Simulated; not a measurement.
**SiNO (quartet): PBE, r2SCAN, PBE0, B3LYP, r2SCANh over vertical spin and charge gaps and displaced geometries, cc-pVDZ**

How well do these functionals follow the top wave-function level for SiNO (quartet) over vertical spin and charge gaps and displaced geometries?

Computed with an electronic-structure code, Gaussian basis. Level: cc-pVDZ, all electrons in the functionals.

The runs, in order: PBE, r2SCAN, PBE0, B3LYP, r2SCANh, at charge 0, quartet; charge 0, doublet; charge 0, sextet; charge 1, triplet; charge 1, quintet; displaced geometry v1; displaced geometry v2 (not every functional at every point).

35 further runs of the same task are left out: 11 for a known fault of the program, 10 that didn't finish, 14 set aside as unsound or not needed. Runs told in other sessions of the task aren't counted.

### 1 The system

The geometry is a PBE0/def2-TZVP stationary point (not a proven minimum).

3 atoms, charge 0, spin multiplicity 4.

Atoms are counted from 1 here; the program's logs count them from 0.

Bond lengths: N1–O2 1.289 Å, O2–Si3 1.710 Å. Angles: N1–O2–Si3 128.1°.

No dispersion term is added. B3LYP takes the VWN-RPA correlation.

The geometry shown and the zero of energy belong to the point charge 0, quartet. The yardstick, UCCSDT(Q), and other wave-function levels (R restricted, U unrestricted, valence and pair active spaces) come from earlier runs.

### 2 PBE, charge 0, quartet

Contents of in.yaml:

```yaml
crystal:
  periodic: [false, false, false]
  atoms:
    - {symbol: N, position_ang: [0.000000, -0.294753, 1.597255]}
    - {symbol: O, position_ang: [0.000000, 0.427443, 0.529787]}
    - {symbol: Si, position_ang: [0.000000, -0.096502, -1.098380]}
basis:
  gaussian: {orbitals: cc-pVDZ}
magnetization: {spin_polarized: true, initial_magnetization: 3}
hamiltonian: {xc: {name: PBE}}
output: {orbitals: {seedname: orbitals}}
```

Launch:

```bash
> dft run in.yaml --threads 1 --pin off --events-out ev --progress --plain --max-ram 2393MiB
```

The log of the run (excerpt; [...] marks lines left out):

```text
Functional definition: PBE
  name "PBE"
  cite "Perdew, Burke & Ernzerhof, Phys. Rev. Lett. 77, 3865 (1996) doi:10.1103/PhysRevLett.77.3865"
  parent pbe
[...]
571 factors; their error is unknown
[...]
mean field -11402.33087734 eV, -419.0279309646 hartree, gradient 1.7e-5 eV, S^2 3.760842; 4 other end points of the search recorded, 0 dependent functions left out
reference -11402.33090082 eV, -419.0279318276 hartree; 16, 13 occupied and 30, 33 virtual orbitals, 571 factors
Total energy: -11402.33090082 eV, -419.0279318276 hartree
```

Wall time 2.4 s (1 thread of Arm Neoverse V1, shared host).

From the report: ⟨S²⟩ of the determinant 3.761 (pure quartet: 3.75).

### 3 PBE, charge 0, doublet

in.yaml: that of step 2 with these lines changed.

```diff
@@ -8,3 +8,3 @@
   gaussian: {orbitals: cc-pVDZ}
-magnetization: {spin_polarized: true, initial_magnetization: 3}
+magnetization: {spin_polarized: true, initial_magnetization: 1}
 hamiltonian: {xc: {name: PBE}}
```

Same command.

The log of the run (excerpt; [...] marks lines left out):

```text
Functional definition: PBE
  name "PBE"
  cite "Perdew, Burke & Ernzerhof, Phys. Rev. Lett. 77, 3865 (1996) doi:10.1103/PhysRevLett.77.3865"
  parent pbe
[...]
571 factors; their error is unknown
[...]
mean field -11402.21706719 eV, -419.0237485188 hartree, gradient 3.6e-6 eV, S^2 1.628081; 14 other end points of the search recorded, 0 dependent functions left out
reference -11402.21708951 eV, -419.0237493390 hartree; 15, 14 occupied and 31, 32 virtual orbitals, 571 factors
Total energy: -11402.21708951 eV, -419.0237493390 hartree
```

It took 11 s on 1 thread of Arm Neoverse V1, shared host.

From the report: ⟨S²⟩ of the determinant 1.628 (pure doublet: 0.75). The determinant of PBE (⟨S²⟩ 1.63) is far from a pure spin state, so its energy mixes those of several spin states; that is harmless only where they are near-degenerate.

From charge 0, quartet: +0.114 eV.

### 4 PBE, charge 0, sextet

in.yaml: that of step 3 with these lines changed.

```diff
@@ -8,3 +8,3 @@
   gaussian: {orbitals: cc-pVDZ}
-magnetization: {spin_polarized: true, initial_magnetization: 1}
+magnetization: {spin_polarized: true, initial_magnetization: 5}
 hamiltonian: {xc: {name: PBE}}
```

Same command.

The log of the run (excerpt; [...] marks lines left out):

```text
Functional definition: PBE
  name "PBE"
  cite "Perdew, Burke & Ernzerhof, Phys. Rev. Lett. 77, 3865 (1996) doi:10.1103/PhysRevLett.77.3865"
  parent pbe
[...]
571 factors; their error is unknown
[...]
mean field -11398.40901636 eV, -418.8838052321 hartree, gradient 2.0e-5 eV, S^2 8.754091; 0 other end points of the search recorded, 0 dependent functions left out
reference -11398.40904125 eV, -418.8838061466 hartree; 17, 12 occupied and 29, 34 virtual orbitals, 571 factors
Total energy: -11398.40904125 eV, -418.8838061466 hartree
```

Wall time 1.1 s (1 thread of Arm Neoverse V1, shared host).

From the report: ⟨S²⟩ of the determinant 8.754 (pure sextet: 8.75).

From charge 0, quartet: +3.922 eV.

### 5 PBE, charge 1, triplet

in.yaml: that of step 4 with these lines changed.

```diff
@@ -8,3 +8,4 @@
   gaussian: {orbitals: cc-pVDZ}
-magnetization: {spin_polarized: true, initial_magnetization: 5}
+total_charge: 1
+magnetization: {spin_polarized: true, initial_magnetization: 2}
 hamiltonian: {xc: {name: PBE}}
```

Same command.

The log of the run (excerpt; [...] marks lines left out):

```text
Functional definition: PBE
  name "PBE"
  cite "Perdew, Burke & Ernzerhof, Phys. Rev. Lett. 77, 3865 (1996) doi:10.1103/PhysRevLett.77.3865"
  parent pbe
[...]
571 factors; their error is unknown
[...]
mean field -11394.59930154 eV, -418.7438007947 hartree, gradient 3.2e-5 eV, S^2 2.010422; 7 other end points of the search recorded, 0 dependent functions left out
reference -11394.59932501 eV, -418.7438016572 hartree; 15, 13 occupied and 31, 33 virtual orbitals, 571 factors
Total energy: -11394.59932501 eV, -418.7438016572 hartree
```

It took 4.2 s on 1 thread of Arm Neoverse V1, shared host.

From the report: ⟨S²⟩ of the determinant 2.010 (pure triplet: 2.00).

From charge 0, quartet: +7.732 eV.

### 6 PBE, charge 1, quintet

in.yaml: that of step 5 with these lines changed.

```diff
@@ -9,3 +9,3 @@
 total_charge: 1
-magnetization: {spin_polarized: true, initial_magnetization: 2}
+magnetization: {spin_polarized: true, initial_magnetization: 4}
 hamiltonian: {xc: {name: PBE}}
```

Same command.

The log of the run (excerpt; [...] marks lines left out):

```text
Functional definition: PBE
  name "PBE"
  cite "Perdew, Burke & Ernzerhof, Phys. Rev. Lett. 77, 3865 (1996) doi:10.1103/PhysRevLett.77.3865"
  parent pbe
[...]
571 factors; their error is unknown
[...]
mean field -11390.69644495 eV, -418.6003734605 hartree, gradient 1.2e-5 eV, S^2 6.013223; 7 other end points of the search recorded, 0 dependent functions left out
reference -11390.69647119 eV, -418.6003744249 hartree; 16, 12 occupied and 30, 34 virtual orbitals, 571 factors
Total energy: -11390.69647119 eV, -418.6003744249 hartree
```

It took 3.7 s on 1 thread of Arm Neoverse V1, shared host.

From the report: ⟨S²⟩ of the determinant 6.013 (pure quintet: 6.00).

From charge 0, quartet: +11.634 eV.

### 7 PBE, displaced geometry v1

Contents of in.yaml:

```yaml
crystal:
  periodic: [false, false, false]
  atoms:
    - {symbol: N, position_ang: [-0.022557, -0.311177, 1.626321]}
    - {symbol: O, position_ang: [-0.023390, 0.394876, 0.547700]}
    - {symbol: Si, position_ang: [0.024574, -0.069759, -1.123080]}
basis:
  gaussian: {orbitals: cc-pVDZ}
magnetization: {spin_polarized: true, initial_magnetization: 3}
hamiltonian: {xc: {name: PBE}}
output: {orbitals: {seedname: orbitals}}
```

Same command.

The log of the run (excerpt; [...] marks lines left out):

```text
Functional definition: PBE
  name "PBE"
  cite "Perdew, Burke & Ernzerhof, Phys. Rev. Lett. 77, 3865 (1996) doi:10.1103/PhysRevLett.77.3865"
  parent pbe
[...]
571 factors; their error is unknown
[...]
mean field -11402.37619980 eV, -419.0295965344 hartree, gradient 1.2e-5 eV, S^2 3.761085; 4 other end points of the search recorded, 0 dependent functions left out
reference -11402.37622311 eV, -419.0295973911 hartree; 16, 13 occupied and 30, 33 virtual orbitals, 571 factors
Total energy: -11402.37622311 eV, -419.0295973911 hartree
```

Wall time 2.3 s (1 thread of Arm Neoverse V1, shared host).

From the report: ⟨S²⟩ of the determinant 3.761 (pure quartet: 3.75).

From charge 0, quartet: -0.045 eV.

### 8 PBE, displaced geometry v2

Contents of in.yaml:

```yaml
crystal:
  periodic: [false, false, false]
  atoms:
    - {symbol: N, position_ang: [0.088077, -0.285432, 1.592412]}
    - {symbol: O, position_ang: [-0.076797, 0.445138, 0.536537]}
    - {symbol: Si, position_ang: [-0.000177, -0.111231, -1.099810]}
basis:
  gaussian: {orbitals: cc-pVDZ}
magnetization: {spin_polarized: true, initial_magnetization: 3}
hamiltonian: {xc: {name: PBE}}
output: {orbitals: {seedname: orbitals}}
```

Same command.

The log of the run (excerpt; [...] marks lines left out):

```text
Functional definition: PBE
  name "PBE"
  cite "Perdew, Burke & Ernzerhof, Phys. Rev. Lett. 77, 3865 (1996) doi:10.1103/PhysRevLett.77.3865"
  parent pbe
[...]
571 factors; their error is unknown
[...]
mean field -11402.35942819 eV, -419.0289801893 hartree, gradient 1.2e-5 eV, S^2 3.760920; 4 other end points of the search recorded, 0 dependent functions left out
reference -11402.35945177 eV, -419.0289810558 hartree; 16, 13 occupied and 30, 33 virtual orbitals, 571 factors
Total energy: -11402.35945177 eV, -419.0289810558 hartree
```

It took 2.2 s on 1 thread of Arm Neoverse V1, shared host.

From the report: ⟨S²⟩ of the determinant 3.761 (pure quartet: 3.75).

From charge 0, quartet: -0.029 eV.

### 9 r2SCAN, charge 0, quartet

Contents of in.yaml:

```yaml
crystal:
  periodic: [false, false, false]
  atoms:
    - {symbol: N, position_ang: [0.000000, -0.294753, 1.597255]}
    - {symbol: O, position_ang: [0.000000, 0.427443, 0.529787]}
    - {symbol: Si, position_ang: [0.000000, -0.096502, -1.098380]}
basis:
  gaussian: {orbitals: cc-pVDZ}
magnetization: {spin_polarized: true, initial_magnetization: 3}
hamiltonian: {xc: {name: r2SCAN}}
output: {forces: true}
```

Same command.

The log of the run:

```text
Functional definition: r2SCAN
  name "r2SCAN"
  cite "Furness, Kaplan, Ning, Perdew & Sun, J. Phys. Chem. Lett. 11, 8208 (2020) doi:10.1021/acs.jpclett.0c02405"
  cite "Furness, Kaplan, Ning, Perdew & Sun, J. Phys. Chem. Lett. 11, 9248 (2020) doi:10.1021/acs.jpclett.0c03077"
  parent r2scan
  parameter k0 = 0.174
  parameter k1 = 0.065
  parameter a1 = 4.9479
  exchange = r2scan_x(k0 = k0, k1 = k1, a1 = a1)
  correlation = r2scan_c
571 factors; their error is unknown
mean field evaluation 1: about -11405.7000 eV, gradient 1.9e1 eV
mean field evaluation 2: about -11395.2195 eV, gradient 4.6e1 eV
mean field evaluation 4: about -11407.5087 eV, gradient 3.0e0 eV
mean field evaluation 8: about -11407.5278 eV, gradient 8.6e-2 eV
mean field evaluation 16: about -11407.5278 eV, gradient 4.6e-5 eV
mean field evaluation 32: about -11406.9835 eV, gradient 6.2e-1 eV
mean field -11407.52784058 eV, -419.2189158412 hartree, gradient 2.6e-5 eV, S^2 3.771187; 4 other end points of the search recorded, 0 dependent functions left out
the calculation of the forces begins
reference -11407.52784838 eV, -419.2189161279 hartree; 16, 13 occupied and 30, 33 virtual orbitals, 571 factors
Total energy: -11407.52784838 eV, -419.2189161279 hartree
Atom 0 at     0.000000    -0.294753     1.597255 Å, force    -0.000000    -0.218433     0.453230 eV/Å
Atom 1 at     0.000000     0.427443     0.529787 Å, force     0.000000     0.588482     0.876400 eV/Å
Atom 2 at     0.000000    -0.096502    -1.098380 Å, force    -0.000000    -0.370049    -1.329631 eV/Å
Dipole moment:    -0.000000     0.004320    -0.228314 e Å
```

It took 6.5 s on 1 thread of Arm Neoverse V1, shared host.

From the report: ⟨S²⟩ of the determinant 3.771 (pure quartet: 3.75).

### 10 r2SCAN, charge 0, doublet

in.yaml: that of step 9 with these lines changed.

```diff
@@ -8,3 +8,3 @@
   gaussian: {orbitals: cc-pVDZ}
-magnetization: {spin_polarized: true, initial_magnetization: 3}
+magnetization: {spin_polarized: true, initial_magnetization: 1}
 hamiltonian: {xc: {name: r2SCAN}}
```

Launched as before.

The log of the run:

```text
Functional definition: r2SCAN
  name "r2SCAN"
  cite "Furness, Kaplan, Ning, Perdew & Sun, J. Phys. Chem. Lett. 11, 8208 (2020) doi:10.1021/acs.jpclett.0c02405"
  cite "Furness, Kaplan, Ning, Perdew & Sun, J. Phys. Chem. Lett. 11, 9248 (2020) doi:10.1021/acs.jpclett.0c03077"
  parent r2scan
  parameter k0 = 0.174
  parameter k1 = 0.065
  parameter a1 = 4.9479
  exchange = r2scan_x(k0 = k0, k1 = k1, a1 = a1)
  correlation = r2scan_c
571 factors; their error is unknown
mean field evaluation 1: about -11396.0103 eV, gradient 3.8e1 eV
mean field evaluation 2: about -11231.9223 eV, gradient 1.4e2 eV
mean field evaluation 4: about -11404.2565 eV, gradient 1.5e1 eV
mean field evaluation 8: about -11404.2565 eV, gradient 1.5e1 eV
mean field evaluation 16: about -11407.4240 eV, gradient 6.7e-2 eV
mean field evaluation 32: about -11407.2927 eV, gradient 4.1e-1 eV
mean field evaluation 64: about -11406.9370 eV, gradient 5.7e0 eV
mean field -11407.42402631 eV, -419.2151007372 hartree, gradient 5.9e-6 eV, S^2 1.764253; 9 other end points of the search recorded, 0 dependent functions left out
the calculation of the forces begins
reference -11407.42403405 eV, -419.2151010216 hartree; 15, 14 occupied and 31, 32 virtual orbitals, 571 factors
Total energy: -11407.42403405 eV, -419.2151010216 hartree
Atom 0 at     0.000000    -0.294753     1.597255 Å, force    -0.000000    -0.178539     0.657564 eV/Å
Atom 1 at     0.000000     0.427443     0.529787 Å, force     0.000000     0.449458     0.726943 eV/Å
Atom 2 at     0.000000    -0.096502    -1.098380 Å, force     0.000000    -0.270918    -1.384507 eV/Å
Dipole moment:    -0.000000    -0.008449    -0.242623 e Å
```

Run time: 19 s. Hardware: 1 thread of Arm Neoverse V1, shared host.

From the report: ⟨S²⟩ of the determinant 1.764 (pure doublet: 0.75). The determinant of r2SCAN (⟨S²⟩ 1.76) is far from a pure spin state, so its energy mixes those of several spin states; that is harmless only where they are near-degenerate.

From charge 0, quartet: +0.104 eV.

### 11 r2SCAN, charge 0, sextet

in.yaml: that of step 10 with these lines changed.

```diff
@@ -8,3 +8,3 @@
   gaussian: {orbitals: cc-pVDZ}
-magnetization: {spin_polarized: true, initial_magnetization: 1}
+magnetization: {spin_polarized: true, initial_magnetization: 5}
 hamiltonian: {xc: {name: r2SCAN}}
```

Launched as before.

The log of the run:

```text
Functional definition: r2SCAN
  name "r2SCAN"
  cite "Furness, Kaplan, Ning, Perdew & Sun, J. Phys. Chem. Lett. 11, 8208 (2020) doi:10.1021/acs.jpclett.0c02405"
  cite "Furness, Kaplan, Ning, Perdew & Sun, J. Phys. Chem. Lett. 11, 9248 (2020) doi:10.1021/acs.jpclett.0c03077"
  parent r2scan
  parameter k0 = 0.174
  parameter k1 = 0.065
  parameter a1 = 4.9479
  exchange = r2scan_x(k0 = k0, k1 = k1, a1 = a1)
  correlation = r2scan_c
571 factors; their error is unknown
mean field evaluation 1: about -11402.4338 eV, gradient 1.8e1 eV
mean field evaluation 2: about -11395.1918 eV, gradient 3.9e1 eV
mean field evaluation 4: about -11404.0033 eV, gradient 4.4e0 eV
mean field evaluation 8: about -11404.0774 eV, gradient 5.7e-2 eV
mean field evaluation 16: about -11404.0523 eV, gradient 3.4e-5 eV
mean field -11404.05233057 eV, -419.0911932042 hartree, gradient 3.4e-5 eV, S^2 8.759865; 0 other end points of the search recorded, 0 dependent functions left out
the calculation of the forces begins
reference -11404.05233895 eV, -419.0911935120 hartree; 17, 12 occupied and 29, 34 virtual orbitals, 571 factors
Total energy: -11404.05233895 eV, -419.0911935120 hartree
Atom 0 at     0.000000    -0.294753     1.597255 Å, force    -0.000000    -1.440056     1.462188 eV/Å
Atom 1 at     0.000000     0.427443     0.529787 Å, force    -0.000000     1.975264    -0.717492 eV/Å
Atom 2 at     0.000000    -0.096502    -1.098380 Å, force     0.000000    -0.535207    -0.744697 eV/Å
Dipole moment:    -0.000000    -0.031393    -0.514314 e Å
```

Run time: 3 s. Hardware: 1 thread of Arm Neoverse V1, shared host.

From the report: ⟨S²⟩ of the determinant 8.760 (pure sextet: 8.75).

From charge 0, quartet: +3.476 eV.

### 12 r2SCAN, charge 1, triplet

in.yaml: that of step 11 with these lines changed.

```diff
@@ -8,4 +8,4 @@
   gaussian: {orbitals: cc-pVDZ}
-magnetization: {spin_polarized: true, initial_magnetization: 5}
+total_charge: 1
+magnetization: {spin_polarized: true, initial_magnetization: 2}
 hamiltonian: {xc: {name: r2SCAN}}
-output: {forces: true}
```

Launched as before.

The log of the run (excerpt; [...] marks lines left out):

```text
Functional definition: r2SCAN
  name "r2SCAN"
  cite "Furness, Kaplan, Ning, Perdew & Sun, J. Phys. Chem. Lett. 11, 8208 (2020) doi:10.1021/acs.jpclett.0c02405"
  cite "Furness, Kaplan, Ning, Perdew & Sun, J. Phys. Chem. Lett. 11, 9248 (2020) doi:10.1021/acs.jpclett.0c03077"
  parent r2scan
[...]
571 factors; their error is unknown
[...]
mean field -11399.62839943 eV, -418.9286167335 hartree, gradient 3.5e-5 eV, S^2 2.019445; 4 other end points of the search recorded, 0 dependent functions left out
reference -11399.62840731 eV, -418.9286170229 hartree; 15, 13 occupied and 31, 33 virtual orbitals, 571 factors
Total energy: -11399.62840731 eV, -418.9286170229 hartree
```

Run time: 8 s. Hardware: 1 thread of Arm Neoverse V1, shared host.

From the report: ⟨S²⟩ of the determinant 2.019 (pure triplet: 2.00).

From charge 0, quartet: +7.899 eV.

### 13 r2SCAN, charge 1, quintet

in.yaml: that of step 12 with these lines changed.

```diff
@@ -9,3 +9,4 @@
 total_charge: 1
-magnetization: {spin_polarized: true, initial_magnetization: 2}
+magnetization: {spin_polarized: true, initial_magnetization: 4}
 hamiltonian: {xc: {name: r2SCAN}}
+output: {forces: true}
```

Same command.

The log of the run:

```text
Functional definition: r2SCAN
  name "r2SCAN"
  cite "Furness, Kaplan, Ning, Perdew & Sun, J. Phys. Chem. Lett. 11, 8208 (2020) doi:10.1021/acs.jpclett.0c02405"
  cite "Furness, Kaplan, Ning, Perdew & Sun, J. Phys. Chem. Lett. 11, 9248 (2020) doi:10.1021/acs.jpclett.0c03077"
  parent r2scan
  parameter k0 = 0.174
  parameter k1 = 0.065
  parameter a1 = 4.9479
  exchange = r2scan_x(k0 = k0, k1 = k1, a1 = a1)
  correlation = r2scan_c
571 factors; their error is unknown
mean field evaluation 1: about -11376.3532 eV, gradient 6.2e1 eV
mean field evaluation 2: about -11190.3321 eV, gradient 1.6e2 eV
mean field evaluation 4: about -11366.8918 eV, gradient 5.9e1 eV
mean field evaluation 8: about -11396.0662 eV, gradient 1.2e-1 eV
mean field evaluation 16: about -11396.0435 eV, gradient 9.0e-4 eV
mean field evaluation 32: about -11395.2636 eV, gradient 8.2e-1 eV
mean field -11396.04345103 eV, -418.7968723098 hartree, gradient 2.1e-5 eV, S^2 6.027589; 3 other end points of the search recorded, 0 dependent functions left out
the calculation of the forces begins
reference -11396.04345988 eV, -418.7968726350 hartree; 16, 12 occupied and 30, 34 virtual orbitals, 571 factors
Total energy: -11396.04345988 eV, -418.7968726350 hartree
Atom 0 at     0.000000    -0.294753     1.597255 Å, force    -0.000000    -0.055234     0.132380 eV/Å
Atom 1 at     0.000000     0.427443     0.529787 Å, force     0.000000    -0.014102    -0.277901 eV/Å
Atom 2 at     0.000000    -0.096502    -1.098380 Å, force     0.000000     0.069335     0.145521 eV/Å
Dipole moment:    -0.000000    -0.168612    -0.863404 e Å
```

Wall time 6 s (1 thread of Arm Neoverse V1, shared host).

From the report: ⟨S²⟩ of the determinant 6.028 (pure quintet: 6.00).

From charge 0, quartet: +11.484 eV.

### 14 r2SCAN, displaced geometry v1

Contents of in.yaml:

```yaml
crystal:
  periodic: [false, false, false]
  atoms:
    - {symbol: N, position_ang: [-0.022557, -0.311177, 1.626321]}
    - {symbol: O, position_ang: [-0.023390, 0.394876, 0.547700]}
    - {symbol: Si, position_ang: [0.024574, -0.069759, -1.123080]}
basis:
  gaussian: {orbitals: cc-pVDZ}
magnetization: {spin_polarized: true, initial_magnetization: 3}
hamiltonian: {xc: {name: r2SCAN}}
output: {forces: true}
```

Launched as before.

The log of the run:

```text
Functional definition: r2SCAN
  name "r2SCAN"
  cite "Furness, Kaplan, Ning, Perdew & Sun, J. Phys. Chem. Lett. 11, 8208 (2020) doi:10.1021/acs.jpclett.0c02405"
  cite "Furness, Kaplan, Ning, Perdew & Sun, J. Phys. Chem. Lett. 11, 9248 (2020) doi:10.1021/acs.jpclett.0c03077"
  parent r2scan
  parameter k0 = 0.174
  parameter k1 = 0.065
  parameter a1 = 4.9479
  exchange = r2scan_x(k0 = k0, k1 = k1, a1 = a1)
  correlation = r2scan_c
571 factors; their error is unknown
mean field evaluation 1: about -11405.6654 eV, gradient 1.9e1 eV
mean field evaluation 2: about -11393.8720 eV, gradient 4.8e1 eV
mean field evaluation 4: about -11407.5091 eV, gradient 3.8e0 eV
mean field evaluation 8: about -11407.5535 eV, gradient 8.8e-2 eV
mean field evaluation 16: about -11407.5535 eV, gradient 4.8e-5 eV
mean field evaluation 32: about -11407.0328 eV, gradient 6.0e-1 eV
mean field -11407.55352308 eV, -419.2198596558 hartree, gradient 2.5e-5 eV, S^2 3.771755; 4 other end points of the search recorded, 0 dependent functions left out
the calculation of the forces begins
reference -11407.55353089 eV, -419.2198599426 hartree; 16, 13 occupied and 30, 33 virtual orbitals, 571 factors
Total energy: -11407.55353089 eV, -419.2198599426 hartree
Atom 0 at    -0.022557    -0.311177     1.626321 Å, force     0.003395    -0.145848     0.061014 eV/Å
Atom 1 at    -0.023390     0.394876     0.547700 Å, force    -0.026834     0.420350     0.680204 eV/Å
Atom 2 at     0.024574    -0.069759    -1.123080 Å, force     0.023440    -0.274502    -0.741217 eV/Å
Dipole moment:     0.004734     0.004609    -0.245016 e Å
```

It took 6.5 s on 1 thread of Arm Neoverse V1, shared host.

From the report: ⟨S²⟩ of the determinant 3.772 (pure quartet: 3.75).

From charge 0, quartet: -0.026 eV.

(Continued in part 2 of 3.)
